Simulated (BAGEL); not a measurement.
# H2S (hydrogen sulfide) at HF/aug-cc-pVTZ (density fitting with qzvpp-jkfit)

Aim: the vertical singlet–triplet gap of H2S (hydrogen sulfide) at HF/aug-cc-pVTZ (density fitting with qzvpp-jkfit), from 2 runs. 

Program for the calculation: BAGEL 1.2.2.

13 further runs of the same task are left out: 13 set aside as unsound or not needed.

**What was measured.**

From NIST CCCBDB, for the gas: dipole moment 0.97 D.

How close the calculation comes is told below.

### 1 The structure to begin with

H2S: 3 atoms, total charge 0, spin state singlet. As SMILES, `S`. The shape is that of a PBE0-D4/def2-TZVP optimisation.

Bond lengths: S1–H2 1.341 Å, S1–H3 1.341 Å. Angles: H2–S1–H3 92.3°.

### 2 A single-point energy at HF/aug-cc-pVTZ (density fitting with qzvpp-jkfit)

job.json reads:

```json
{ "bagel" : [

{
  "title" : "molecule",
  "basis" : "aug-cc-pvtz.json",
  "df_basis" : "qzvpp-jkfit",
  "angstrom" : true,
  "geometry" : [
    { "atom" : "S", "xyz" : [       0.495500,      -0.280600,       0.243900 ] },
    { "atom" : "H", "xyz" : [       0.097900,       0.997700,       0.162400 ] },
    { "atom" : "H", "xyz" : [      -0.593400,      -0.717100,      -0.406300 ] }
  ]
},

{ "title" : "hf" },

{ "title" : "print", "file" : "orbitals.molden", "orbitals" : true }

]}
```

The basis set aug-cc-pVTZ is read from a file made from the Basis Set Exchange's data (not shown).

Launch:

```sh
BAGEL_NUM_THREADS=1 BAGEL job.json > job.out
```

Standard output:

```text
* using 1 threads per process

  ===============================================================
  ===============================================================

  *** Geometry ***

  { "atom" : "S", "xyz" : [      0.936359,     -0.530257,      0.460904 ] },
  { "atom" : "H", "xyz" : [      0.185004,      1.885380,      0.306892 ] },
  { "atom" : "H", "xyz" : [     -1.121363,     -1.355123,     -0.767796 ] },

  Number of auxiliary basis functions:      164

  Since a DF basis is specified, we compute 2- and 3-index integrals:
    o Being stored without compression. Storage requirement is 0.012 GB

  Number of basis functions:       96
  Number of electrons      :       18

    * METHOD: MOLECULE                             0.09

  *** RHF ***

  === Nuclear Repulsion ===
    12.8990794789

      * DIIS with orbital gradients will be used.

  === RHF iteration (aug-cc-pvtz.json) ===
      0       -398.62499999          0.01927436           0.02
      1       -398.70570175          0.00528220           0.02
      2       -398.71280775          0.00153665           0.02
      3       -398.71371764          0.00035474           0.02
      4       -398.71376442          0.00007069           0.02
      5       -398.71376674          0.00001291           0.02
      6       -398.71376683          0.00000363           0.01
      7       -398.71376683          0.00000088           0.01
      8       -398.71376683          0.00000018           0.01
      9       -398.71376683          0.00000006           0.01
     10       -398.71376683          0.00000002           0.01
     11       -398.71376683          0.00000000           0.01
    * SCF iteration converged.

    * Permanent dipole moment:
           (    0.343475,    -0.194527,     0.169067) a.u.

    * METHOD: HF                                   0.33

    * METHOD: PRINT                                0.02

  ===============================================================
```

Wall time 0.77 s (1 thread of Intel Xeon Platinum 8259CL at 2.50GHz (Skylake/Cascade Lake), shared host).

### 3 The triplet

calc.json reads:

```json
{ "bagel": [

{
  "title": "molecule",
  "basis": "aug-cc-pvtz.json",
  "df_basis": "qzvpp-jkfit",
  "angstrom": true,
  "geometry": [
    { "atom": "S", "xyz": [       0.495500,      -0.280600,       0.243900 ] },
    { "atom": "H", "xyz": [       0.097900,       0.997700,       0.162400 ] },
    { "atom": "H", "xyz": [      -0.593400,      -0.717100,      -0.406300 ] }
  ]
},

{ "title": "uhf", "nopen": 2 },

{ "title": "print", "file": "orbitals.molden", "orbitals": true }

]}
```

The basis set aug-cc-pVTZ is read from a file made from the Basis Set Exchange's data (not shown).

Launch:

```sh
BAGEL_NUM_THREADS=1 BAGEL calc.json > calc.out
```

Standard output:

```text
* using 1 threads per process

  ===============================================================
  ===============================================================

  *** Geometry ***

  { "atom" : "S", "xyz" : [      0.936359,     -0.530257,      0.460904 ] },
  { "atom" : "H", "xyz" : [      0.185004,      1.885380,      0.306892 ] },
  { "atom" : "H", "xyz" : [     -1.121363,     -1.355123,     -0.767796 ] },

  Number of auxiliary basis functions:      164

  Since a DF basis is specified, we compute 2- and 3-index integrals:
    o Being stored without compression. Storage requirement is 0.012 GB

  Number of basis functions:       96
  Number of electrons      :       18

    * METHOD: MOLECULE                             0.07

  *** Open-shell HF ***

  === Nuclear Repulsion ===
    12.8990794789

      * DIIS with orbital gradients will be used.

  === UHF iteration (aug-cc-pvtz.json) ===
      0       -398.45873283          0.02617603           0.03
      1       -398.51394049          0.00819233           0.04
      2       -398.51979665          0.00239478           0.04
      3       -398.52086065          0.00107907           0.04
      4       -398.52115116          0.00018195           0.04
      5       -398.52118319          0.00008742           0.05
      6       -398.52119290          0.00004157           0.05
      7       -398.52119528          0.00001489           0.04
      8       -398.52119549          0.00000819           0.04
      9       -398.52119563          0.00000290           0.04
     10       -398.52119564          0.00000165           0.04
     11       -398.52119565          0.00000089           0.04
     12       -398.52119565          0.00000075           0.04
     13       -398.52119565          0.00000075           0.04
     14       -398.52119565          0.00000075           0.04
     15       -398.52119565          0.00000074           0.04
     16       -398.52119564          0.00000070           0.04
     17       -398.52119558          0.00000044           0.04
     18       -398.52119557          0.00000030           0.04
     19       -398.52119556          0.00000009           0.05
     20       -398.52119556          0.00000010           0.04
     21       -398.52119556          0.00000003           0.04
     22       -398.52119556          0.00000001           0.04
     23       -398.52119556          0.00000001           0.05
    * SCF iteration converged.

    * S^2 (UHF) is 2.0151

    * Permanent dipole moment:
           (   -0.566357,     0.337582,    -0.276950) a.u.

    * METHOD: UHF                                  1.07

    * METHOD: PRINT                                0.03

  ===============================================================
```

It took 1.4 s on 1 thread of Intel Xeon Platinum 8259CL at 2.50GHz (Skylake/Cascade Lake), shared host.

### 4 What came out

At HF/aug-cc-pVTZ (density fitting with qzvpp-jkfit):

```
                                        quantity          value
                           singlet: total energy  -398.71377 Eh
                          singlet: dipole moment         1.09 D
                            singlet: HOMO energy      -10.49 eV
                            singlet: LUMO energy        0.78 eV
                          singlet: HOMO–LUMO gap       11.27 eV
                           triplet: total energy  -398.52120 Eh
                          triplet: dipole moment         1.82 D
                                   triplet: ⟨S²⟩          2.015
vertical energy of the triplet above the singlet       5.240 eV
```

**Reading.** At this shape the triplet lies 5.24 eV (121 kcal/mol) above the singlet. At HF/aug-cc-pVTZ: The measured dipole moment is 0.97 D (NIST CCCBDB); the computed value is 0.12 D (13 %) too high.
